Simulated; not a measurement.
We consider B20 (FeSi-type) RuSi, described by PBEsol+SOC (PAW).

Run with plane-wave cutoff 520 eV, 8×8×8 k mesh, Fermi–Dirac smearing 0.01 eV, PAW data made under PBE.

Cell (measured lattice):

```xyz
8
Lattice="4.7059 0.0000 0.0000 0.0000 4.7059 0.0000 0.0000 0.0000 4.7059" Properties=species:S:1:pos:R:3 pbc="T T T"
Si     0.7629     1.5900     3.1159
Si     3.1159     0.7629     1.5900
Si     3.9430     3.9430     3.9430
Si     1.5900     3.1159     0.7629
Ru     4.0935     2.9653     1.7406
Ru     1.7406     4.0935     2.9653
Ru     0.6124     0.6124     0.6124
Ru     2.9653     1.7406     4.0935
```

Q: What does this level give for the band gap, smallest direct gap on the k points sampled and direct gap at Γ?

A: 
* **band gap**: 0.15 eV (indirect)
* **smallest direct gap on the k points sampled**: 0.26 eV
* **direct gap at Γ**: 1.26 eV

Measured, for comparison: band gap 0.28 ± 0.03 eV (temperature not stated, not corrected to a static lattice, resistivity; middle of the range; as tabulated in Tomczak (2018), arXiv:1802.07220).

Note: cell and atoms aren't relaxed at this level (pressure -2.3 GPa).
